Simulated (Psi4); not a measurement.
**CH3F (SMILES CF), step by step**

Aim: a structure relaxation (BP86/pcseg-1), then vibrational wavenumbers, then a single-point energy (FNO-CCSD(T)/cc-pVTZ), then the vertical excitations (TDA-BP86/pcseg-1) of CH3F. 

The calculation is run with Psi4 1.11.

**The experiment to reproduce.**

From NIST CCCBDB, for the gas: dipole moment 1.85 D.

How close the calculation comes is told below.

## Step 1: The molecule

The species is CH3F (5 atoms), meant as a singlet with charge 0. As SMILES, `CF`. The shape is that of a PBE0-D4/def2-TZVP optimisation. The run starts from this shape.

Bond lengths: C1–F2 1.376 Å, C1–H3 1.092 Å, C1–H4 1.092 Å, C1–H5 1.092 Å. Angles: F2–C1–H3 109.1°, F2–C1–H4 109.1°, F2–C1–H5 109.1°, H3–C1–H4 109.9°, H3–C1–H5 109.9°, H4–C1–H5 109.9°.

## Step 2: A structure relaxation at BP86/pcseg-1 (density fitting) (run 1)

calc.py

```python
import psi4

psi4.set_memory('1600 MB')
psi4.set_num_threads(1)
psi4.set_output_file('ch3f.out', False)

mol = psi4.geometry("""
C     -0.050700     0.032900     0.007800
F      1.094100    -0.710500    -0.168600
H     -0.918700    -0.626900    -0.058000
H     -0.104800     0.796000    -0.772000
H     -0.019800     0.508500     0.990700
units angstrom
""")

options = {'basis': 'pcseg-1', 'reference': 'rks', 'geom_maxiter': 60}
psi4.set_options(options)

result = psi4.optimize("bp86", molecule=mol)
print(f'total energy {result:.8f} hartree = {result * 27.211386:.5f} eV')
mol.save_xyz_file('final.xyz', False)
```

Started as:

```
$ python calc.py
```

ch3f.out:

```text
Psi4 1.11 release

gradient() will perform analytic gradient computation.

   => Loading Basis Set <=

    Name: PCSEG-1
    Role: ORBITAL
    Keyword: BASIS

         ---------------------------------------------------------
                                   SCF
                              RKS Reference
                        1 Threads,   1525 MiB Core
         ---------------------------------------------------------

  ==> Geometry <==

    Molecular point group: c1
    Full point group: C1

    Geometry (in Angstrom), charge = 0, multiplicity = 1:

       Center              X                  Y                   Z               Mass
    ------------   -----------------  -----------------  -----------------  -----------------
         C           -0.612876164948     0.397978703491     0.094437582678    12.000000000000
         F            0.531923835052    -0.345421296509    -0.081962417322    18.998403162730
         H           -1.480876164948    -0.261821296509     0.028637582678     1.007825032230
         H           -0.666976164948     1.161078703491    -0.685362417322     1.007825032230
         H           -0.581976164948     0.873578703491     1.077337582678     1.007825032230

  Running in c1 symmetry.

  Rotational constants: A =      5.23213  B =      0.86385  C =      0.86384 [cm^-1]
  Rotational constants: A = 156855.16735  B =  25897.45528  C =  25897.36324 [MHz]
  Nuclear repulsion =   37.451250055602642

  Charge       = 0
  Multiplicity = 1
  Electrons    = 18
  Nalpha       = 9
  Nbeta        = 9

  ==> Algorithm <==

  SCF Algorithm Type is DF.
  DIIS enabled.
  MOM disabled.
  Fractional occupation disabled.
  Guess Type is SAD.
  Energy threshold   = 1.00e-08
  Density threshold  = 1.00e-08
  Integral threshold = 1.00e-12

  ==> Primary Basis <==

  Basis Set: PCSEG-1
    Blend: PCSEG-1
    Number of shells: 21
    Number of basis functions: 43
    Number of Cartesian functions: 45
    Spherical Harmonics?: true
    Max angular momentum: 2

  ==> DFT Potential <==

   => LibXC <=

    Version 7.1.2

   => Composite Functional: BP86 <=

    BP86 GGA Exchange-Correlation Functional

    Deriv               =              1
    GGA                 =           TRUE
    Meta                =          FALSE

    Exchange Hybrid     =          FALSE
    MP2 Hybrid          =          FALSE

   => Exchange Functionals <=

    1.0000     XC_GGA_X_B88

   => Correlation Functionals <=

    1.0000     XC_GGA_C_P86

   => LibXC Density Thresholds  <==

    XC_GGA_C_P86:  1.00E-15
    XC_GGA_X_B88:  1.00E-15

   => Molecular Quadrature <=

    Radial Scheme          =       TREUTLER
    Pruning Scheme         =           NONE
    Nuclear Scheme         =       TREUTLER

    Blocking Scheme        =         OCTREE
    BS radius alpha        =              1
    Pruning alpha          =              1
    Radial Points          =             75
    Spherical Points       =            302
    Total Points           =         109482
    Total Blocks           =            889
    Max Points             =            254
    Max Functions          =             43
    Weights Tolerance      =       1.00E-15

   => Loading Basis Set <=

    Name: (PCSEG-1 AUX)
    Role: JKFIT
    Keyword: DF_BASIS_SCF

  ==> Integral Setup <==

  DFHelper Memory: AOs need 0.004 GiB; user supplied 0.988 GiB.
  SCF_SUBTYPE=INCORE selected. In-core MEM_DF algorithm will be used.
  Using in-core AOs.

  ==> MemDFJK: Density-Fitted J/K Matrices <==

    J tasked:                   Yes
    K tasked:                    No
    wK tasked:                   No
    Memory [MiB]:              1011
    Algorithm:                 Core
    Schwarz Cutoff:           1E-12
    Mask sparsity (%):       0.0000
    Fitting Condition:        1E-10

   => Auxiliary Basis Set <=

  Basis Set: (PCSEG-1 AUX)
    Blend: DEF2-UNIVERSAL-JKFIT
    Number of shells: 68
    Number of basis functions: 206
    Number of Cartesian functions: 242
    Spherical Harmonics?: true
    Max angular momentum: 4

  Cached 100.0% of DFT collocation blocks in 0.129 [GiB].

  Minimum eigenvalue in the overlap matrix is 2.3777211350E-02.
  Reciprocal condition number of the overlap matrix is 5.1109941844E-03.
    Using symmetric orthogonalization.

  ==> Pre-Iterations <==

  SCF Guess: Superposition of Atomic Densities via on-the-fly atomic UHF (no occupation information).

   -------------------------
    Irrep   Nso     Nmo
   -------------------------
     A         43      43
   -------------------------
    Total      43      43
   -------------------------

  ==> Iterations <==

                           Total Energy        Delta E     RMS |[F,P]|

   @DF-RKS iter SAD:  -139.34453196638512   -1.39345e+02   0.00000e+00
   @DF-RKS iter   1:  -139.55065232514440   -2.06120e-01   1.29347e-02 DIIS/ADIIS
   @DF-RKS iter   2:  -139.45754760481535    9.31047e-02   1.56774e-02 DIIS/ADIIS
   @DF-RKS iter   3:  -139.70969307769744   -2.52145e-01   8.84770e-04 DIIS/ADIIS
   @DF-RKS iter   4:  -139.70997849177749   -2.85414e-04   6.19236e-04 DIIS/ADIIS
   @DF-RKS iter   5:  -139.71018577003613   -2.07278e-04   1.63166e-04 DIIS/ADIIS
   @DF-RKS iter   6:  -139.71020338627787   -1.76162e-05   7.80838e-06 DIIS
   @DF-RKS iter   7:  -139.71020343167521   -4.53973e-08   8.28480e-07 DIIS
   @DF-RKS iter   8:  -139.71020343225669   -5.81480e-10   7.54029e-08 DIIS
   @DF-RKS iter   9:  -139.71020343226218   -5.48539e-12   8.65908e-09 DIIS
  Energy and wave function converged.

  ==> Post-Iterations <==

   Electrons on quadrature grid:
      Ntotal   =   18.0000050909 ; deviation = 5.091e-06

    Orbital Energies [Eh]
    ---------------------

[... 21 lines left out ...]
  @DF-RKS Final Energy:  -139.71020343226218
[... 5 lines left out ...]
    Two-Electron Energy =                 106.3478340603411709
[... 2 lines left out ...]
    VV10 Nonlocal Energy =                  0.0000000000000000
[... 16 lines left out ...]
 Dipole Y            :         -1.5993908            1.9878344            0.3884436
[... 122 lines left out ...]
	                                 ==> Convergence Check <==
[... 8 lines left out ...]
	  Convergence Criteria     1.00e-06 *    3.00e-04 *             o    1.20e-03 *             o~
[... 122 lines left out ...]
   @DF-RKS iter   0:  -139.68876067707211   -1.39689e+02   9.87213e-04
[... 2 lines left out ...]
   @DF-RKS iter   3:  -139.71089488146657   -2.00381e-04   7.47025e-05 DIIS
[... 2 lines left out ...]
   @DF-RKS iter   6:  -139.71089824265104   -6.69908e-09   1.73009e-07 DIIS
[... 2 lines left out ...]
  Energy and wave function converged.
[... 16 lines left out ...]
    Nuclear Repulsion Energy =             36.9732363353264049
[... 2 lines left out ...]
    DFT Exchange-Correlation Energy =     -16.9672122265609104
[... 2 lines left out ...]
    Total Energy =                       -139.7108982426807984
[... 16 lines left out ...]
 Dipole Z            :         -0.3839882            0.4789285            0.0949403
[... 92 lines left out ...]
	Measures of convergence in internal coordinates in au.
[... 76 lines left out ...]
    Weights Tolerance      =       1.00E-15
[... 22 lines left out ...]
   @DF-RKS iter   1:  -139.71090421632368   -1.14619e-03   3.54561e-05 DIIS
[... 2 lines left out ...]
   @DF-RKS iter   4:  -139.71090522315873   -4.63992e-08   2.50614e-06 DIIS
[... 2 lines left out ...]
  Energy and wave function converged.
[... 16 lines left out ...]
    Nuclear Repulsion Energy =             36.9327978348281860
[... 2 lines left out ...]
    DFT Exchange-Correlation Energy =     -16.9663067089909241
[... 2 lines left out ...]
    Total Energy =                       -139.7109052268033622
[... 16 lines left out ...]
 Dipole Z            :         -0.3839055            0.4793910            0.0954855
[... 92 lines left out ...]
	Measures of convergence in internal coordinates in au.
[... 76 lines left out ...]
    Weights Tolerance      =       1.00E-15
[... 22 lines left out ...]
   @DF-RKS iter   1:  -139.71090592996276   -3.32458e-04   2.41329e-05 DIIS
[... 2 lines left out ...]
   @DF-RKS iter   4:  -139.71090636339096   -1.05309e-08   1.24156e-06 DIIS
[... 2 lines left out ...]
  Energy and wave function converged.
[... 16 lines left out ...]
    Nuclear Repulsion Energy =             36.9173587780450632
[... 2 lines left out ...]
    DFT Exchange-Correlation Energy =     -16.9662094665029919
[... 2 lines left out ...]
    Total Energy =                       -139.7109063648254903
[... 16 lines left out ...]
 Dipole Z            :         -0.3835281            0.4792992            0.0957712
[... 92 lines left out ...]
	Measures of convergence in internal coordinates in au.
[... 76 lines left out ...]
    Weights Tolerance      =       1.00E-15
[... 22 lines left out ...]
   @DF-RKS iter   1:  -139.71090701892223   -1.13617e-04   7.58059e-06 DIIS
[... 2 lines left out ...]
   @DF-RKS iter   4:  -139.71090705518435   -6.88942e-10   3.70320e-07 DIIS
[... 2 lines left out ...]
  Energy and wave function converged.
[... 17 lines left out ...]
      10A      0.037819    11A      0.057586    12A      0.091083
      13A      0.091084    14A      0.375085    15A      0.375086
      16A      0.391177    17A      0.545426    18A      0.545426
[... 7 lines of this table left out ...]
      40A      2.848029    41A      3.092020    42A      3.092021
      43A      3.167083

    Final Occupation by Irrep:
              A
    DOCC [     9 ]
    NA   [     9 ]
    NB   [     9 ]

  @DF-RKS Final Energy:  -139.71090705531057

   => Energetics <=

    Nuclear Repulsion Energy =             36.9144125051498548
    One-Electron Energy =                -265.4935055800109467
    Two-Electron Energy =                 105.8343475839923826
    DFT Exchange-Correlation Energy =     -16.9661615644418866
    Empirical Dispersion Energy =           0.0000000000000000
    VV10 Nonlocal Energy =                  0.0000000000000000
    Total Energy =                       -139.7109070553105710

Computation Completed

Properties will be evaluated at   0.000000,   0.000000,   0.000000 [a0]

Properties computed using the SCF density matrix

 Multipole Moments:

 ------------------------------------------------------------------------------------
     Multipole            Electronic (a.u.)      Nuclear  (a.u.)        Total (a.u.)
 ------------------------------------------------------------------------------------

 L = 1.  Multiply by 2.5417464519 to convert [e a0] to [Debye]
 Dipole X            :          2.4873936           -3.1091927           -0.6217990
 Dipole Y            :         -1.6152673            2.0190566            0.4037893
 Dipole Z            :         -0.3833184            0.4791381            0.0958197
 Magnitude           :                                                    0.7475702

 ------------------------------------------------------------------------------------

	total time  =          2 seconds =       0.03 minutes

         ------------------------------------------------------------
                                   SCF GRAD
         ------------------------------------------------------------

  ==> Geometry <==

    Molecular point group: c1
    Full point group: C1

    Geometry (in Angstrom), charge = 0, multiplicity = 1:

       Center              X                  Y                   Z               Mass
    ------------   -----------------  -----------------  -----------------  -----------------
         C           -0.622086106541     0.403972690113     0.095865381552    12.000000000000
         F            0.540039288675    -0.350692648380    -0.083221820725    18.998403162730
         H           -1.502513809357    -0.263192477212     0.029491422458     1.007825032230
         H           -0.678326817117     1.177558263606    -0.693481952840     1.007825032230
         H           -0.592310230165     0.886470649231     1.091343602273     1.007825032230

  Nuclear repulsion =   36.914412505149855

   => Molecular Quadrature <=

    Radial Scheme          =       TREUTLER
    Pruning Scheme         =           NONE
    Nuclear Scheme         =       TREUTLER

    Blocking Scheme        =         OCTREE
    BS radius alpha        =              1
    Pruning alpha          =              1
    Radial Points          =             75
    Spherical Points       =            302
    Total Points           =         109499
    Total Blocks           =            874
    Max Points             =            256
    Max Functions          =             43
    Weights Tolerance      =       1.00E-15

  -Total Gradient:
     Atom            X                  Y                   Z
    ------   -----------------  -----------------  -----------------
       1        0.000036785433    -0.000022405911    -0.000006918770
       2        0.000026635585    -0.000018778823    -0.000004185018
       3       -0.000004014016     0.000048867052     0.000008507363
       4       -0.000033810999    -0.000005189467     0.000034231429
       5       -0.000037970558     0.000006345405    -0.000031864291

	total time  =          0 seconds =       0.00 minutes

    			-----------------------------------------

    			 OPTKING 3.0: for geometry optimizations

    			        with contributions from

    			-----------------------------------------

	                            ===> Fragment 1 <==

	 Z (Atomic Numbers)          Masses                          Geom
	       6.000000            12.000000         -1.17557237  0.76339775  0.18115932
	       9.000000            18.998403          1.02052635 -0.66271306 -0.15726645
	       1.000000             1.007825         -2.83933960 -0.49736170  0.05573071
	       1.000000             1.007825         -1.28185191  2.22526261 -1.31049096
	       1.000000             1.007825         -1.11930412  1.67518675  2.06234052

	 - Coordinate -           - BOHR/RAD -       - ANG/DEG -
	 R(1,2)           =         2.640298           1.397186
	 R(1,3)           =         2.091260           1.106647
	 R(1,4)           =         2.091259           1.106647
[... 18 lines of this table left out ...]
	 O(5,1,3,4)       =        -0.942265         -53.987830

	        --- Internal Coordinate Step in ANG or DEG, aJ/ANG or AJ/DEG ---
	-------------------------------------------------------------------------------
	           Coordinate      Previous         Force          Change          New
	           ----------      --------        ------          ------        ------
	               R(1,2)       1.39719       -0.00030        0.00001       1.39720
	               R(1,3)       1.10665        0.00023        0.00004       1.10668
	               R(1,4)       1.10665        0.00023        0.00004       1.10668
[... 18 lines of this table left out ...]
	           O(5,1,3,4)     -53.98783        0.00000        0.03555     -53.95228
	-------------------------------------------------------------------------------

	                                 ==> Convergence Check <==

	Measures of convergence in internal coordinates in au.

	Criteria marked as inactive (o), active & met (*), and active & unmet ( ).

	----------------------------------------------------------------------------------------------
	   Step    Total Energy     Delta E     Max Force     RMS Force      Max Disp      RMS Disp
	----------------------------------------------------------------------------------------------
	  Convergence Criteria     1.00e-06 *    3.00e-04 *             o    1.20e-03 *             o
	----------------------------------------------------------------------------------------------
	     5    -139.71090706   -6.90e-07 *    3.58e-05 *    1.56e-05 o    6.21e-04 *    3.04e-04 o  ~
	----------------------------------------------------------------------------------------------

Next Geometry in Ang
	Fragment 1 (Ang)

	    C  -0.6222109662   0.4040527069   0.0958850754
	    F   0.5399247882  -0.3506161480  -0.0832027742
	    H  -1.5025037673  -0.2633449915   0.0294641132
	    H  -0.6782188363   1.1775730794  -0.6935930407
	    H  -0.5921888929   0.8864518305   1.0914432590

    Final optimized geometry and variables:
    Molecular point group: c1
    Full point group: C1

    Geometry (in Angstrom), charge = 0, multiplicity = 1:

    C           -0.622086106541     0.403972690113     0.095865381552
    F            0.540039288675    -0.350692648380    -0.083221820725
    H           -1.502513809357    -0.263192477212     0.029491422458
    H           -0.678326817117     1.177558263606    -0.693481952840
    H           -0.592310230165     0.886470649231     1.091343602273

[set-up sections that repeat, and orbital energies of the middle runs, are left out above]
```

The script printed:

```text
Optimizer: Optimization complete!
total energy -139.71090706 hartree = -3801.72742 eV
```

Run time: 17 s. Hardware: 1 thread of Intel Xeon Platinum 8259CL at 2.50GHz (Skylake/Cascade Lake), shared host; peak memory 0.37 GiB.

Steps, from the record of the run:

| step | energy from the first frame kept (eV) | largest force (eV/Å) |
| --- | --- | --- |
| 0 | 0.0000 | 0.8189 |
| 1 | -0.0189 | 0.1393 |
| 2 | -0.0191 | 0.0677 |
| 3 | -0.0191 | 0.0161 |
| 4 | -0.0191 | 0.0026 |

After the run. Bond lengths: C1–F2 1.397 Å, C1–H3 1.107 Å, C1–H4 1.107 Å, C1–H5 1.107 Å. Angles: F2–C1–H3 109.2°, F2–C1–H4 109.2°, F2–C1–H5 109.2°, H3–C1–H4 109.8°, H3–C1–H5 109.8°, H4–C1–H5 109.8°.

## Step 3: The harmonic vibrations at BP86/pcseg-1 (density fitting) (run 2)

job.py

```python
import psi4

psi4.set_memory('1600 MB')
psi4.set_num_threads(1)
psi4.core.set_output_file('ch3f.out', False)

geom = psi4.geometry("""
0 1
C
F 1 1.397185
H 1 1.106647 2 109.17269
H 1 1.106647 3 109.76816 2 119.63276
H 1 1.106647 3 109.76787 4 120.7345
""")

psi4.set_options(dict(t=298.15, rotational_symmetry_number=3))

e = psi4.frequency('bp86/pcseg-1', molecule=geom)
print(f'bp86/pcseg-1 energy: {e:.10f} Eh')
for k in ('ZPVE', 'ENTHALPY', 'GIBBS FREE ENERGY'):
    print(f'{k}: {psi4.variable(k):.8f} Eh')
for k, v in sorted(psi4.core.scalar_variables().items()):
    print(f'{k:45s} {v:18.10f}')
```

Started as:

```
$ python job.py
```

ch3f.out, cut to the lines that bear on the results:

```text
[...]
  Running in c1 symmetry.
[...]
  Nuclear repulsion =   36.914421221904945
[...]
  Multiplicity = 1
[...]
  Nalpha       = 9
  Nbeta        = 9
[...]
    Number of basis functions: 43
[...]
   @DF-RKS iter   1:  -139.55655632636822   -2.41153e-01   1.26797e-02 DIIS/ADIIS
[...]
   @DF-RKS iter   9:  -139.71090637929200   -6.48015e-12   9.73001e-09 DIIS
[...]
  @DF-RKS Final Energy:  -139.71090637929200
   => Energetics <=
    Nuclear Repulsion Energy =             36.9144171267816361
    One-Electron Energy =                -265.4935133087828376
    Two-Electron Energy =                 105.8343508056956352
    DFT Exchange-Correlation Energy =     -16.9661610029864356
    Empirical Dispersion Energy =           0.0000000000000000
    VV10 Nonlocal Energy =                  0.0000000000000000
    Total Energy =                       -139.7109063792919983
[...]
  ==> Harmonic Vibrational Analysis <==
[...]
  Freq [cm^-1]                1033.3933           1151.4619           1151.4944
[...]
  IR activ [km/mol]            99.1368              0.3792              0.3781
[...]
  Freq [cm^-1]                1436.7459           1436.7977           1437.0156
[...]
  Freq [cm^-1]                2949.4089           3045.9613           3046.0280
[...]
```

Standard output:

```text
bp86/pcseg-1 energy: -139.7109068819 Eh
ZPVE: 0.03801876 Eh
ENTHALPY: -139.66901916 Eh
GIBBS FREE ENERGY: -139.69434278 Eh
CURRENT ENERGY                                   -139.7109068819
CURRENT REFERENCE ENERGY                         -139.7109068819
DD SOLVATION ENERGY                                 0.0000000000
DFT FUNCTIONAL TOTAL ENERGY                      -139.7109068819
DFT TOTAL ENERGY                                 -139.7109068819
DFT VV10 ENERGY                                     0.0000000000
DFT XC ENERGY                                     -16.9661620158
ENTHALPY                                         -139.6690191643
ENTHALPY CORRECTION                                 0.0418877176
FINDIF NUMBER                                      25.0000000000
GIBBS FREE ENERGY                                -139.6943427815
GIBBS FREE ENERGY CORRECTION                        0.0165641004
GRID ELECTRONS ALPHA                                9.0000012147
GRID ELECTRONS BETA                                 9.0000012147
GRID ELECTRONS TOTAL                               18.0000024295
NUCLEAR REPULSION ENERGY                           36.9144212219
ONE-ELECTRON ENERGY                              -265.4935249957
PCM POLARIZATION ENERGY                             0.0000000000
PE ENERGY                                           0.0000000000
SCF ITERATION ENERGY                             -139.7109068819
SCF ITERATIONS                                      9.0000000000
SCF TOTAL ENERGY                                 -139.7109068819
THERMAL ENERGY                                   -139.6699633489
THERMAL ENERGY CORRECTION                           0.0409435330
TWO-ELECTRON ENERGY                               105.8343589078
ZERO K ENTHALPY                                  -139.6728881214
ZPVE                                                0.0380187605
```

Wall time 76 s (1 thread of Intel Xeon Platinum 8259CL at 2.50GHz (Skylake/Cascade Lake), shared host); peak memory 0.36 GiB.

(Part 1 of 2 ends here.)
